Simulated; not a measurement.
**HO (doublet): one geometry, many settings at distance O1–H2 = 1.559 Å**

What do other methods and options give for HO (doublet) at this geometry, and how long do they take?

Program: an electronic-structure code, Gaussian basis. Level of theory: the settings change from run to run. These are calculated values, not measurements.

18 further runs of the same task are left out: 14 that didn't finish, 4 set aside as unsound or not needed.

### 1 What is computed

The geometry derives from a PBE0/def2-TZVP stationary point (not a proven minimum). One bond is set to the value named and the two fragments are kept rigid.

2 atoms, charge 0, spin multiplicity 2.

Atoms are counted from 1 here; the program's logs count them from 0.

No contacts short enough for the rule that draws bonds.

### 2 CCSD on UHF/cc-pVTZ

in.yaml

```yaml
crystal:
  periodic: [false, false, false]
  atoms:
    - {symbol: O, position_ang: [0.000000, 0.000000, 0.000000]}
    - {symbol: H, position_ang: [0.000000, 0.000000, 1.559000]}
basis:
  gaussian: {orbitals: cc-pVTZ}
magnetization: {spin_polarized: true, initial_magnetization: 1}
correlation: {method: ccsd, electrons: outside_noble_gas}
output: {forces: true}
```

Command:

```sh
> dft run in.yaml --threads 1 --pin off --events-out ev --progress --plain --max-ram 2393MiB
```

Standard output:

```text
Functional definition: HF
  name "HF"
  cite "Fock, Z. Phys. 61, 126 (1930) doi:10.1007/BF01340294"
  parent pbe
  exchange = exact_x
  correlation = 0
255 factors; integrals over basis functions are off by at most 1.3e-3 eV
mean field evaluation 1: about -2047.6237 eV, gradient 1.3e1 eV
mean field evaluation 2: about -2047.6240 eV, gradient 1.3e1 eV
mean field evaluation 4: about -2048.8049 eV, gradient 2.4e0 eV
mean field evaluation 8: about -2048.6792 eV, gradient 1.0e0 eV
mean field evaluation 16: about -2049.6552 eV, gradient 5.4e-3 eV
mean field evaluation 32: about -2048.8043 eV, gradient 2.4e0 eV
mean field evaluation 64: about -2047.3226 eV, gradient 2.0e-4 eV
mean field evaluation 96: about -2048.1313 eV, gradient 3.1e0 eV
mean field evaluation 128: about -2049.6550 eV, gradient 2.2e-1 eV
mean field evaluation 160: about -2048.6847 eV, gradient 3.1e0 eV
mean field evaluation 192: about -2048.1293 eV, gradient 3.7e-4 eV
mean field evaluation 224: about -2046.7123 eV, gradient 2.8e-3 eV
mean field evaluation 256: about -2048.6763 eV, gradient 3.3e-3 eV
mean field evaluation 288: about -2046.7123 eV, gradient 1.0e-3 eV
mean field evaluation 320: about -2046.4125 eV, gradient 6.8e-2 eV
mean field evaluation 352: about -2048.5664 eV, gradient 3.4e0 eV
mean field evaluation 384: about -2046.7123 eV, gradient 5.4e-4 eV
mean field evaluation 416: about -2048.6763 eV, gradient 3.5e-2 eV
mean field evaluation 448: about -2048.6878 eV, gradient 4.3e-1 eV
mean field evaluation 480: about -2048.1076 eV, gradient 1.1e0 eV
mean field evaluation 512: about -2048.6772 eV, gradient 1.7e-1 eV
mean field evaluation 544: about -2040.6759 eV, gradient 1.5e1 eV
mean field evaluation 576: about -2030.8138 eV, gradient 3.6e0 eV
mean field evaluation 608: about -2049.6575 eV, gradient 2.6e-1 eV
mean field evaluation 640: about -2046.7121 eV, gradient 1.1e-1 eV
mean field evaluation 672: about -2039.3492 eV, gradient 3.0e0 eV
mean field -2049.65522526 eV, -75.3234402219 hartree, gradient 1.6e-6 eV, S^2 1.376497; 17 other end points of the search recorded, 0 dependent functions left out
determinant -2049.65522526 eV, -75.3234402219 hartree, with singles and doubles -2055.20278542 eV, -75.5273092978 hartree
determinant -2048.96887559 eV, -75.2982173370 hartree, with singles and doubles -2055.17918562 eV, -75.5264420209 hartree
determinant -2048.12928503 eV, -75.2673629531 hartree, with singles and doubles -2052.70806310 eV, -75.4356299433 hartree
determinant -2047.32258051 eV, -75.2377171087 hartree, with singles and doubles -2052.16988686 eV, -75.4158523312 hartree
determinant -2046.71225258 eV, -75.2152879709 hartree, with singles and doubles -2051.38333973 eV, -75.3869472576 hartree
determinant -2046.41256634 eV, -75.2042747048 hartree, with singles and doubles -2052.18856943 eV, -75.4165389032 hartree
determinant -2049.65522526 eV, -75.3234402219 hartree, with singles and doubles -2055.28169982 eV, -75.5302093483 hartree
determinant -2048.96887559 eV, -75.2982173370 hartree, with singles and doubles -2055.21164698 eV, -75.5276349538 hartree
determinant -2048.67631599 eV, -75.2874659698 hartree, with singles and doubles -2055.32763772 eV, -75.5318975349 hartree
1 core orbitals not correlated: weight in the atoms' cores, before any rotation towards them, 1.000 or more for the frozen orbitals, at most 0.000 for the correlated occupied ones
reference -2049.65522526 eV, -75.3234402219 hartree; 4, 3 occupied and 39, 40 virtual orbitals, 255 factors
second order -4.53128732 eV of doubles, -0.00000000 eV of singles
cycle   1  -5.62647722 eV  change   -2.7e-6 eV  update   2.6e-6
cycle   2  -5.62648144 eV  change   -4.2e-6 eV  update   1.8e-6
cycle   3  -5.62648427 eV  change   -2.8e-6 eV  update   9.9e-7
cycle   4  -5.62648737 eV  change   -3.1e-6 eV  update   6.0e-7
the calculation of the forces begins
mean field evaluation 704: about -2049.6527 eV, gradient 4.1e-2 eV
Total energy: -2055.28171263 eV, -75.5302098191 hartree
Atom 0 at     0.000000     0.000000     0.000000 Å, force     0.000000    -0.000000     4.789440 eV/Å
Atom 1 at     0.000000     0.000000     1.559000 Å, force     0.000000    -0.000000    -4.789440 eV/Å
Dipole moment:     0.000000    -0.000000     0.321824 e Å
```

Wall time 3.2 s (1 thread of Arm Neoverse V1, shared host).

From the report: ⟨S²⟩ of the determinant 1.376 (pure doublet: 0.75); correlation -5.6265 eV; T1 0.093; largest double amplitude 0.19. The determinant is far from a pure spin state, so its energy mixes those of several spin states (harmless only where they are near-degenerate, as at dissociation).

### 3 NEVPT4(SD)(5,6)/6-31G*

in.yaml

```yaml
crystal:
  periodic: [false, false, false]
  atoms:
    - {symbol: O, position_ang: [0.000000, 0.000000, 0.000000]}
    - {symbol: H, position_ang: [0.000000, 0.000000, 1.559000]}
basis:
  gaussian: {orbitals: "6-31G*"}
magnetization: {spin_polarized: false, initial_magnetization: 1}
correlation: {method: fic_nevpt4_sd, electrons: outside_noble_gas, active_space: {window: {electrons: 5, orbitals: 6}}}
scf: {lower_state_search: off}
```

Launched as before.

Standard output:

```text
Functional definition: HF
  name "HF"
  cite "Fock, Z. Phys. 61, 126 (1930) doi:10.1007/BF01340294"
  parent pbe
  exchange = exact_x
  correlation = 0
these checks for a lower state are left out or cut short: stability, starts, cluster_reference, orbital_swaps, neighbouring_geometries, increment
157 factors; integrals over basis functions are off by at most 8.9e-4 eV
mean field evaluation 1: about -2046.6360 eV, gradient 1.6e1 eV
mean field evaluation 2: about -2046.6359 eV, gradient 1.6e1 eV
mean field evaluation 4: about -2047.7061 eV, gradient 2.1e0 eV
mean field evaluation 8: about -2047.7391 eV, gradient 3.7e-5 eV
mean field -2047.73913427 eV, -75.2530251768 hartree, gradient 1.5e-6 eV, S^2 0.750000; 0 other end points of the search recorded, 0 dependent functions left out
reference -2047.73913427 eV, -75.2530251768 hartree; 5, 4 occupied and 12, 13 virtual orbitals, 157 factors
state -2050.46123745 eV, -75.3530606236 hartree
state -2050.46123745 eV, -75.3530606236 hartree; corrected -2053.13655873 eV, -75.4513768675 hartree
Total energy: -2053.13655873 eV, -75.4513768675 hartree
Checks for a lower state left out: stability, starts, cluster_reference, orbital_swaps, neighbouring_geometries, increment
```

Run time: 0.54 s. Hardware: 1 thread of Arm Neoverse V1, shared host.

From the report: 300 determinants; active occupations 1.98, 1.83, 1.00, 0.18, 0.01, 0.01.

### 4 CCSD on UHF/def2-TZVP

in.yaml

```yaml
crystal:
  periodic: [false, false, false]
  atoms:
    - {symbol: O, position_ang: [0.000000, 0.000000, 0.000000]}
    - {symbol: H, position_ang: [0.000000, 0.000000, 1.559000]}
basis:
  gaussian: {orbitals: def2-TZVP}
magnetization: {spin_polarized: true, initial_magnetization: 1}
correlation: {method: ccsd, electrons: outside_noble_gas, diis_vectors: 4}
scf: {lower_state_search: off}
output: {forces: true}
```

Same command.

Standard output:

```text
Functional definition: HF
  name "HF"
  cite "Fock, Z. Phys. 61, 126 (1930) doi:10.1007/BF01340294"
  parent pbe
  exchange = exact_x
  correlation = 0
these checks for a lower state are left out or cut short: starts, cluster_reference, orbital_swaps, neighbouring_geometries, increment
253 factors; integrals over basis functions are off by at most 8.6e-4 eV
mean field evaluation 1: about -2047.7187 eV, gradient 1.4e1 eV
mean field evaluation 2: about -2047.7192 eV, gradient 1.4e1 eV
mean field evaluation 4: about -2048.8981 eV, gradient 2.4e0 eV
mean field evaluation 8: about -2048.7731 eV, gradient 9.8e-1 eV
mean field evaluation 16: about -2049.7607 eV, gradient 4.9e-3 eV
mean field -2049.76067571 eV, -75.3273154545 hartree, gradient 1.1e-6 eV, S^2 1.379142; 0 other end points of the search recorded, 0 dependent functions left out
1 core orbitals not correlated: weight in the atoms' cores, before any rotation towards them, 1.000 or more for the frozen orbitals, at most 0.000 for the correlated occupied ones
reference -2049.76067571 eV, -75.3273154545 hartree; 4, 3 occupied and 32, 33 virtual orbitals, 253 factors
second order -4.45922216 eV of doubles, -0.00000000 eV of singles
cycle   1  -4.81925749 eV  change   -3.6e-1 eV  update   6.9e-2
cycle   2  -5.11270698 eV  change   -2.9e-1 eV  update   4.5e-2
cycle   3  -5.32022647 eV  change   -2.1e-1 eV  update   3.6e-2
cycle   4  -5.46744033 eV  change   -1.5e-1 eV  update   2.2e-2
cycle   5  -5.53818080 eV  change   -7.1e-2 eV  update   9.8e-3
cycle   6  -5.55652802 eV  change   -1.8e-2 eV  update   4.7e-3
cycle   7  -5.56311543 eV  change   -6.6e-3 eV  update   2.9e-3
cycle   8  -5.56423020 eV  change   -1.1e-3 eV  update   1.8e-3
cycle   9  -5.56610790 eV  change   -1.9e-3 eV  update   8.2e-4
cycle  10  -5.56621544 eV  change   -1.1e-4 eV  update   3.0e-4
cycle  11  -5.56569591 eV  change    5.2e-4 eV  update   1.6e-4
cycle  12  -5.56499539 eV  change    7.0e-4 eV  update   9.7e-5
cycle  13  -5.56467371 eV  change    3.2e-4 eV  update   4.1e-5
cycle  14  -5.56451528 eV  change    1.6e-4 eV  update   2.1e-5
cycle  15  -5.56448107 eV  change    3.4e-5 eV  update   1.1e-5
cycle  16  -5.56446637 eV  change    1.5e-5 eV  update   8.0e-6
cycle  17  -5.56445096 eV  change    1.5e-5 eV  update   5.4e-6
cycle  18  -5.56444097 eV  change    1.0e-5 eV  update   2.7e-6
cycle  19  -5.56443887 eV  change    2.1e-6 eV  update   1.6e-6
cycle  20  -5.56444078 eV  change   -1.9e-6 eV  update   8.6e-7
cycle  21  -5.56444368 eV  change   -2.9e-6 eV  update   5.4e-7
the calculation of the forces begins
Total energy: -2055.32511939 eV, -75.5318049882 hartree
Atom 0 at     0.000000     0.000000     0.000000 Å, force    -0.000000     0.000000     4.746615 eV/Å
Atom 1 at     0.000000     0.000000     1.559000 Å, force    -0.000000    -0.000000    -4.746615 eV/Å
Dipole moment:     0.000000     0.000000     0.338209 e Å
Checks for a lower state left out: starts, cluster_reference, orbital_swaps, neighbouring_geometries, increment
```

Run time: 0.9 s. Hardware: 1 thread of Arm Neoverse V1, shared host.

From the report: ⟨S²⟩ of the determinant 1.379 (pure doublet: 0.75); correlation -5.5644 eV; T1 0.093; largest double amplitude 0.19. The determinant is far from a pure spin state, so its energy mixes those of several spin states (harmless only where they are near-degenerate, as at dissociation).

### 5 CCSD(T) on ROHF/aug-cc-pVDZ

in.yaml

```yaml
crystal:
  periodic: [false, false, false]
  atoms:
    - {symbol: O, position_ang: [0.000000, 0.000000, 0.000000]}
    - {symbol: H, position_ang: [0.000000, 0.000000, 1.559000]}
basis:
  gaussian: {orbitals: aug-cc-pVDZ}
magnetization: {spin_polarized: false, initial_magnetization: 1}
correlation: {method: ccsd_t, electrons: outside_noble_gas}
output: {forces: true}
```

Same command.

Standard output:

```text
Functional definition: HF
  name "HF"
  cite "Fock, Z. Phys. 61, 126 (1930) doi:10.1007/BF01340294"
  parent pbe
  exchange = exact_x
  correlation = 0
304 factors; integrals over basis functions are off by at most 1.1e-3 eV
mean field evaluation 1: about -2047.1908 eV, gradient 1.6e1 eV
mean field evaluation 2: about -2047.1908 eV, gradient 1.6e1 eV
mean field evaluation 4: about -2048.1809 eV, gradient 2.2e0 eV
mean field evaluation 8: about -2048.2219 eV, gradient 5.7e-4 eV
mean field evaluation 16: about -2048.2216 eV, gradient 2.2e-1 eV
mean field evaluation 32: about -2048.2219 eV, gradient 2.2e-2 eV
mean field evaluation 64: about -2048.2215 eV, gradient 2.2e-1 eV
mean field -2048.22191019 eV, -75.2707668649 hartree, gradient 2.9e-6 eV, S^2 0.750000; 3 other end points of the search recorded, 0 dependent functions left out
mean field evaluation 96: about -2049.1557 eV, gradient 3.0e0 eV
mean field evaluation 128: about -2049.2539 eV, gradient 1.6e-4 eV
mean field evaluation 160: about -2048.3064 eV, gradient 6.4e0 eV
determinant -2048.22191019 eV, -75.2707668649 hartree, with singles and doubles -2054.03509207 eV, -75.4843973587 hartree
determinant -2045.95582711 eV, -75.1874898476 hartree, with singles and doubles -2050.90356582 eV, -75.3693158916 hartree
determinant -2048.06735659 eV, -75.2650871247 hartree, with singles and doubles -2054.03503858 eV, -75.4843953927 hartree
determinant -2048.06735659 eV, -75.2650871247 hartree, with singles and doubles -2054.03258862 eV, -75.4843053583 hartree
determinant -2048.22191019 eV, -75.2707668649 hartree, with singles and doubles -2054.03234262 eV, -75.4842963182 hartree
unrestricted determinant -2049.25385776 eV, -75.3086902386 hartree, S^2 1.3702
1 core orbitals not correlated: weight in the atoms' cores, before any rotation towards them, 1.000 or more for the frozen orbitals, at most 0.000 for the correlated occupied ones
reference -2048.22191019 eV, -75.2707668649 hartree; 4, 3 occupied and 27, 28 virtual orbitals, 304 factors
second order -5.10391185 eV of doubles, -0.08484126 eV of singles
cycle   1  -5.81043150 eV  change    9.3e-7 eV  update   2.2e-6
cycle   2  -5.81043185 eV  change   -3.5e-7 eV  update   1.4e-6
cycle   3  -5.81043121 eV  change    6.3e-7 eV  update   6.8e-7
perturbative correction -0.18493012 eV, -0.0067960565 hartree
the calculation of the forces begins
mean field evaluation 192: about -2048.2220 eV, gradient 1.2e-2 eV
Total energy: -2054.21727153 eV, -75.4910923301 hartree
Atom 0 at     0.000000     0.000000     0.000000 Å, force    -0.000000    -0.000000     4.405000 eV/Å
Atom 1 at     0.000000     0.000000     1.559000 Å, force    -0.000000     0.000000    -4.405000 eV/Å
Dipole moment:    -0.000000    -0.000000     0.308149 e Å
```

Run time: 1.6 s. Hardware: 1 thread of Arm Neoverse V1, shared host.

From the report: correlation -5.9954 eV; T1 0.035; largest double amplitude 0.12.

### 6 BCCD/STO-3G

in.yaml

```yaml
crystal:
  periodic: [false, false, false]
  atoms:
    - {symbol: O, position_ang: [0.000000, 0.000000, 0.000000]}
    - {symbol: H, position_ang: [0.000000, 0.000000, 1.559000]}
basis:
  gaussian: {orbitals: STO-3G}
magnetization: {spin_polarized: false, initial_magnetization: 1}
hamiltonian: {xc: {name: B3LYP}}
correlation: {method: bccd, electrons: valence}
output: {forces: true}
```

Launched as before.

Standard output:

```text
Functional definition: B3LYP
  name "B3LYP"
  cite "Stephens, Devlin, Chabalowski & Frisch, J. Phys. Chem. 98, 11623 (1994) doi:10.1021/j100096a001"
  cite "Becke, Phys. Rev. A 38, 3098 (1988) doi:10.1103/PhysRevA.38.3098"
  cite "Lee, Yang & Parr, Phys. Rev. B 37, 785 (1988) doi:10.1103/PhysRevB.37.785"
  cite "Vosko, Wilk & Nusair, Can. J. Phys. 58, 1200 (1980) doi:10.1139/p80-159"
  parameter a0 = 0.2
  parameter ax = 0.72
  parameter ac = 0.81
  exchange = (1 - a0 - ax)*slater_x + ax*b88_x + a0*exact_x
  correlation = (1 - ac)*vwn_rpa_c + ac*lyp_c
76 factors; integrals over basis functions are off by at most 2.1e-6 eV
mean field evaluation 1: about -2028.8974 eV, gradient 8.0e0 eV
mean field evaluation 2: about -2028.8667 eV, gradient 8.0e0 eV
mean field evaluation 4: about -2029.1886 eV, gradient 2.3e-1 eV
mean field evaluation 8: about -2029.1888 eV, gradient 2.2e-4 eV
mean field -2029.18879400 eV, -74.5713127460 hartree, gradient 8.4e-6 eV, S^2 0.750000; 0 other end points of the search recorded, 0 dependent functions left out
mean field evaluation 16: about -2019.7204 eV, gradient 4.1e-1 eV
unrestricted determinant -2021.42772157 eV, -74.2860985947 hartree, S^2 1.4473
1 core orbitals not correlated: weight in the atoms' cores, before any rotation towards them, 1.000 or more for the frozen orbitals, at most 0.000 for the correlated occupied ones
reference -2019.72875390 eV, -74.2236626845 hartree; 4, 3 occupied and 1, 2 virtual orbitals, 76 factors
second order -1.39250212 eV of doubles, -0.02638241 eV of singles
cycle   1  -1.89322472 eV  change   -6.7e-1 eV  update   9.8e-2
cycle   2  -2.62624478 eV  change   -7.3e-1 eV  update   5.7e-2
cycle   3  -2.56915857 eV  change    5.7e-2 eV  update   2.0e-2
cycle   4  -2.66644591 eV  change   -9.7e-2 eV  update   1.6e-2
cycle   5  -2.66931144 eV  change   -2.9e-3 eV  update   6.4e-3
cycle   6  -2.64980637 eV  change    2.0e-2 eV  update   2.8e-3
cycle   7  -2.69411927 eV  change   -4.4e-2 eV  update   1.9e-3
cycle   8  -2.70271773 eV  change   -8.6e-3 eV  update   4.3e-3
cycle   9  -2.69073162 eV  change    1.2e-2 eV  update   5.6e-3
cycle  10  -2.66776745 eV  change    2.3e-2 eV  update   3.5e-3
cycle  11  -2.66851680 eV  change   -7.5e-4 eV  update   2.3e-4
cycle  12  -2.66923078 eV  change   -7.1e-4 eV  update   9.8e-5
cycle  13  -2.66921145 eV  change    1.9e-5 eV  update   4.5e-6
cycle  14  -2.66922258 eV  change   -1.1e-5 eV  update   1.8e-6
cycle  15  -2.66921674 eV  change    5.8e-6 eV  update   8.9e-7
WARN: these amplitudes may be one of several solutions (largest doubles amplitude 0.35, level shift 2.85 eV)
the calculation of the forces begins
Total energy: -2022.39797064 eV, -74.3217545905 hartree
Atom 0 at     0.000000     0.000000     0.000000 Å, force     0.000000     0.000000     4.009352 eV/Å
Atom 1 at     0.000000     0.000000     1.559000 Å, force    -0.000000     0.000000    -4.009352 eV/Å
Dipole moment:    -0.000000     0.000000     0.069398 e Å
```

Run time: 0.42 s. Hardware: 1 thread of Arm Neoverse V1, shared host.

From the report: correlation -2.6692 eV; largest double amplitude 0.35. The report flags that the cluster equations may have other roots.

### 7 BCCD/cc-pVDZ

in.yaml

```yaml
crystal:
  periodic: [false, false, false]
  atoms:
    - {symbol: O, position_ang: [0.000000, 0.000000, 0.000000]}
    - {symbol: H, position_ang: [0.000000, 0.000000, 1.559000]}
basis:
  gaussian: {orbitals: cc-pVDZ}
magnetization: {spin_polarized: true, initial_magnetization: 1}
hamiltonian: {xc: {name: PBE0}}
correlation: {method: bccd, electrons: outside_noble_gas}
accuracy: high
```

Same command.

Standard output:

```text
Functional definition: PBE0
  name "PBE0"
  cite "Adamo & Barone, J. Chem. Phys. 110, 6158 (1999) doi:10.1063/1.478522"
  cite "Perdew, Burke & Ernzerhof, Phys. Rev. Lett. 77, 3865 (1996) doi:10.1103/PhysRevLett.77.3865"
  parent pbe
  parameter a = 0.25
  parameter kappa = 0.804
  parameter beta = 0.06672455060314922
  exchange = (1 - a)*pbe_x(kappa = kappa, mu = beta*pi^2/3) + a*exact_x
  correlation = pbe_c(beta = beta)
299 factors; integrals over basis functions are off by at most 2.6e-9 eV
mean field evaluation 1: about -2054.0357 eV, gradient 1.8e1 eV
mean field evaluation 2: about -2054.0354 eV, gradient 1.8e1 eV
mean field evaluation 4: about -2055.8546 eV, gradient 7.2e-1 eV
mean field evaluation 8: about -2055.8854 eV, gradient 3.0e-1 eV
mean field evaluation 16: about -2055.9007 eV, gradient 4.3e-4 eV
mean field evaluation 32: about -2055.7291 eV, gradient 6.1e0 eV
mean field -2055.90067897 eV, -75.5529564127 hartree, gradient 2.6e-8 eV, S^2 0.880162; 1 other end points of the search recorded, 0 dependent functions left out
1 core orbitals not correlated: weight in the atoms' cores, before any rotation towards them, 1.000 or more for the frozen orbitals, at most 0.000 for the correlated occupied ones
reference -2048.37793160 eV, -75.2765005459 hartree; 4, 3 occupied and 14, 15 virtual orbitals, 299 factors
second order -4.41135428 eV of doubles, -0.13952111 eV of singles
cycle   1  -4.72689793 eV  change   -1.7e-1 eV  update   5.2e-2
cycle   2  -4.91125716 eV  change   -1.8e-1 eV  update   2.9e-2
cycle   3  -4.97429883 eV  change   -6.3e-2 eV  update   2.0e-2
cycle   4  -4.99643507 eV  change   -2.2e-2 eV  update   1.6e-2
cycle   5  -5.05253586 eV  change   -5.6e-2 eV  update   1.3e-2
cycle   6  -5.04289713 eV  change    9.6e-3 eV  update   7.1e-3
cycle   7  -5.04698382 eV  change   -4.1e-3 eV  update   2.1e-3
cycle   8  -5.03972803 eV  change    7.3e-3 eV  update   5.5e-4
cycle   9  -5.04333978 eV  change   -3.6e-3 eV  update   3.7e-4
cycle  10  -5.04352547 eV  change   -1.9e-4 eV  update   1.3e-4
cycle  11  -5.04367832 eV  change   -1.5e-4 eV  update   7.4e-5
cycle  12  -5.04346841 eV  change    2.1e-4 eV  update   4.8e-5
cycle  13  -5.04350796 eV  change   -4.0e-5 eV  update   1.6e-5
cycle  14  -5.04354098 eV  change   -3.3e-5 eV  update   5.3e-6
cycle  15  -5.04353632 eV  change    4.7e-6 eV  update   1.4e-6
cycle  16  -5.04353585 eV  change    4.7e-7 eV  update   4.3e-7
cycle  17  -5.04353575 eV  change    1.1e-7 eV  update   1.9e-7
cycle  18  -5.04353587 eV  change   -1.3e-7 eV  update   7.4e-8
cycle  19  -5.04353584 eV  change    3.3e-8 eV  update   3.8e-8
cycle  20  -5.04353581 eV  change    3.6e-8 eV  update   1.7e-8
cycle  21  -5.04353549 eV  change    3.1e-7 eV  update   1.0e-7
cycle  22  -5.04353528 eV  change    2.1e-7 eV  update   6.5e-8
cycle  23  -5.04353519 eV  change    9.5e-8 eV  update   3.4e-8
cycle  24  -5.04353515 eV  change    3.4e-8 eV  update   2.1e-8
cycle  25  -5.04353516 eV  change   -1.1e-8 eV  update   8.9e-9
cycle  26  -5.04353517 eV  change   -5.9e-9 eV  update   5.0e-9
cycle  27  -5.04353517 eV  change   -3.6e-9 eV  update   1.9e-9
cycle  28  -5.04353517 eV  change  -9.5e-10 eV  update  4.9e-10
cycle  29  -5.04353517 eV  change  -9.0e-12 eV  update  1.2e-10
Total energy: -2053.42146678 eV, -75.4618470449 hartree
```

Wall time 1.3 s (1 thread of Arm Neoverse V1, shared host).

From the report: ⟨S²⟩ of the determinant 0.880 (pure doublet: 0.75); correlation -5.0435 eV; largest double amplitude 0.22.

(Continued in part 2 of 2.)
